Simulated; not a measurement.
# The cluster Ga2P2−: the relaxed shape and its frontier levels

What does the cluster Ga2P2− look like as a doublet, and where do its frontier electrons sit?

Method: UKS PBE0-D4/def2-TZVPD; program: unnamed code, Gaussian basis.

The runs, in order: a search for the lowest solution at PBE-D4/def2-SVP; a single point at PBE0-D4/def2-TZVPD.

2 further runs of the same task are left out: 2 set aside as unsound or not needed. Runs told in other sessions of the task aren't counted.

## Step 1: The geometry

The geometry is that of the doublet, from an earlier relaxation (r2SCAN-D4/def2-SVPD). At that level it is the lowest of the isomers that a small search found.

4 atoms, charge -1, spin multiplicity 2.

Atoms are counted from 1 here; the program's logs count them from 0.

Bond lengths: Ga1–P3 2.316 Å, Ga1–P4 2.317 Å, Ga2–P3 2.316 Å, Ga2–P4 2.316 Å. Angles: P3–Ga1–P4 106.8°, P3–Ga2–P4 106.8°, Ga1–P3–Ga2 73.2°, Ga1–P4–Ga2 73.2°.

The ion is computed in the gas phase, without counter-ions or solvent.

Bonds by kind at the end (by distance):

```tsv
bond	count	shortest (Å)	longest (Å)
Ga–P	4	2.316	2.317
```

## Step 2: Searching for the lowest solution, PBE-D4/def2-SVP

start.molden holds the orbitals of an earlier run on this state, given as this run's starting guess.

Input file in.yaml:

```yaml
crystal:
  periodic: [false, false, false]
  atoms:
    - {symbol: Ga, position_ang: [-0.001622, 1.381519, 0.011665]}
    - {symbol: Ga, position_ang: [0.001641, -1.381470, -0.011335]}
    - {symbol: P, position_ang: [-1.859366, -0.002138, 0.003893]}
    - {symbol: P, position_ang: [1.859357, 0.002079, -0.004212]}
basis:
  gaussian: {orbitals: def2-SVP, initial_orbitals: start.molden}
total_charge: -1
magnetization: {spin_polarized: true, initial_magnetization: 1}
hamiltonian: {xc: pbe, dispersion: d4}
output: {orbitals: {seedname: orbitals}}
```

On the command line:

```sh
> dft run in.yaml --threads 4 --pin off --events-out ev --progress --plain --max-ram 4787MiB
```

The log of the run:

```text
Functional definition: PBE
  name "PBE"
  cite "Perdew, Burke & Ernzerhof, Phys. Rev. Lett. 77, 3865 (1996) doi:10.1103/PhysRevLett.77.3865"
  parent pbe
  parameter kappa = 0.804
  parameter beta = 0.06672455060314922
  exchange = pbe_x(kappa = kappa, mu = beta*pi^2/3)
  correlation = pbe_c(beta = beta)
1124 factors; their error is unknown
mean field evaluation 1: about -123292.2339 eV, gradient 5.6e0 eV
mean field evaluation 2: about -123292.3591 eV, gradient 1.3e-1 eV
mean field evaluation 4: about -123292.3050 eV, gradient 6.8e-4 eV
mean field evaluation 8: about -123290.8793 eV, gradient 2.8e1 eV
mean field evaluation 16: about -123292.3547 eV, gradient 2.9e-2 eV
mean field evaluation 32: about -123289.6734 eV, gradient 5.8e0 eV
mean field evaluation 64: about -123291.5464 eV, gradient 1.9e0 eV
mean field -123292.30501292 eV, -4530.9086386990 hartree, gradient 2.0e-5 eV, S^2 0.762566; 9 other end points of the search recorded, 0 dependent functions left out
reference -123292.30504398 eV, -4530.9086398405 hartree; 47, 46 occupied and 53, 54 virtual orbitals, 1124 factors
Total energy: -123292.53871183 eV, -4530.9172269756 hartree
```

Run time: 5.5 s. Hardware: 4 threads of Arm Neoverse V2, shared host.

From the report: HOMO -0.17 eV, LUMO 0.36 eV (over both spins); ⟨S²⟩ 0.763 (pure: 0.75).

## Step 3: Single point, PBE0-D4/def2-TZVPD

in.yaml: that of step 2 with these lines changed.

```diff
@@ -8,6 +8,7 @@
 basis:
-  gaussian: {orbitals: def2-SVP, initial_orbitals: start.molden}
+  gaussian: {orbitals: def2-TZVPD, initial_orbitals: start.molden}
 total_charge: -1
 magnetization: {spin_polarized: true, initial_magnetization: 1}
-hamiltonian: {xc: pbe, dispersion: d4}
+hamiltonian: {xc: pbe0, dispersion: d4}
+scf: {omitted_lower_state_checks: [starts]}
 output: {orbitals: {seedname: orbitals}}
```

Same command.

The log of the run:

```text
Functional definition: PBE0
  name "PBE0"
  cite "Adamo & Barone, J. Chem. Phys. 110, 6158 (1999) doi:10.1063/1.478522"
  cite "Perdew, Burke & Ernzerhof, Phys. Rev. Lett. 77, 3865 (1996) doi:10.1103/PhysRevLett.77.3865"
  parent pbe
  parameter a = 0.25
  parameter kappa = 0.804
  parameter beta = 0.06672455060314922
  exchange = (1 - a)*pbe_x(kappa = kappa, mu = beta*pi^2/3) + a*exact_x
  correlation = pbe_c(beta = beta)
these checks for a lower state are left out or cut short: starts
1432 factors; their error is unknown
mean field evaluation 1: about -123312.7897 eV, gradient 1.2e2 eV
mean field evaluation 2: about -123314.9143 eV, gradient 3.5e0 eV
mean field evaluation 4: about -123315.4816 eV, gradient 2.3e-1 eV
mean field evaluation 8: about -123315.4823 eV, gradient 2.4e-5 eV
mean field -123315.48228500 eV, -4531.7603877377 hartree, gradient 2.4e-5 eV, S^2 0.786302; 0 other end points of the search recorded, 0 dependent functions left out
reference -123315.48231389 eV, -4531.7603887995 hartree; 47, 46 occupied and 147, 148 virtual orbitals, 1432 factors
Total energy: -123315.68133244 eV, -4531.7677025963 hartree
Checks for a lower state left out: starts
```

It took 9 s on 4 threads of Arm Neoverse V2, shared host; peak memory 0.93 GiB.

HOMO -1.11 eV, LUMO 0.66 eV (over both spins); ⟨S²⟩ 0.786 (pure: 0.75).

Mulliken charges, from this run's orbitals:

```tsv
atom	value (e)
Ga1	-0.30
Ga2	-0.30
P3	-0.20
P4	-0.20
```

Mulliken spin populations:

```tsv
atom	value (e)
Ga1	-0.14
Ga2	-0.14
P3	0.64
P4	0.64
```

Largest Mayer bond orders: Ga1–P3 0.99; Ga1–P4 0.99; Ga2–P3 0.99; Ga2–P4 0.99; Ga1–Ga2 0.70; P3–P4 0.42.

The fields below are evaluated on a grid from the run's orbitals.

Frontier orbitals at PBE0-D4/def2-TZVPD (alpha spin), with the share of their density that lies nearest to each atom:

```tsv
orbital	energy (eV)	lies on
HOMO-1	-1.99	P3, P4 about 41 % each; Ga1, Ga2 about 9 % each
HOMO	-1.11	Ga1, Ga2 about 41 % each; P3, P4 about 9 % each
LUMO	1.72	Ga1, Ga2 about 26 % each; P3, P4 about 24 % each
```

ELF in a plane through or near 4 of the atoms.

Ten even steps from '0' (0.00) to '9' (0.95):
```
0000000001345665431000000000
0000000014789999874200000000
0000000136899999986310000000
0000000136887777886310000000
0000001136764334675311000000
0000112235522442355322110000
0023444456414675246544443200
0256788778613773268778877520
1478996223862112683227998741
2589993675675335754852999852
2589993675675335754852999852
1478996323862112573237998741
0256788777613663267778876520
0023444456415665246544443200
0000112235522342255322110000
0000001136764334676311000000
0000000136887777886310000000
0000000136899999986310000000
0000000014789998874200000000
0000000001345665431000000000
```
The map spans 8.9 Å across and 8.0 Å up, centred on the molecule. Atoms in the plane (x, y in Å): Ga1 (0.0, 1.4), Ga2 (0.0, -1.4), P3 (1.9, 0.0), P4 (-1.9, 0.0).

log10 of the density (e/Å³) in the same plane.

Ten even steps from '0' (-4.0) to '9' (1.9):
```
0000001122222332222211000000
0000011222333333332221100000
0001112233344444433322111000
0011222334445555544332221100
0112223344555665554433222110
1122334444567887654444332211
1233344555568998655554433321
2234455566667887666655544322
2344556666666666666666554432
2344567998666556668997654432
2345567898666556668987654432
2344556666666666666666554432
2234455566667887666655544322
1233344555568998655554433321
1122334444567887654444332211
0112223344555665554433222110
0011222334445555444332221100
0001112233344444433322111000
0000011222333333332221100000
0000001122222232222211000000
```
The map spans 8.9 Å across and 8.0 Å up, centred on the molecule. Atoms in the plane (x, y in Å): Ga1 (0.0, 1.4), Ga2 (0.0, -1.4), P3 (1.9, 0.0), P4 (-1.9, 0.0).

On the surface of density 0.002 e/bohr³ the electrostatic potential runs from -4.36 V near P3 to -3.33 V near Ga1.

The spin density lies nearest to P3, P4 about 44 % each; Ga1, Ga2 about 6 % each (beta excess).

## Step 4: Outcome

```
                                          quantity                           value
                                       point group                             D2h
                                    commonest bond  Ga–P, 4 of mean length 2.316 Å
HOMO, LUMO at PBE0-D4/def2-TZVPD (over both spins)                  -1.11, 0.66 eV
                                              ⟨S²⟩                           0.786
```

What this shows: No usable vibrations, so a minimum isn't proven. The alpha HOMO lies nearest to Ga1, Ga2 about 41 % each; P3, P4 about 9 % each and the alpha LUMO to Ga1, Ga2 about 26 % each; P3, P4 about 24 % each (shares on a coarse grid); over both spins the LUMO of beta spin, not drawn, take the frontier's place. Whether this spin is the lowest isn't tested here.
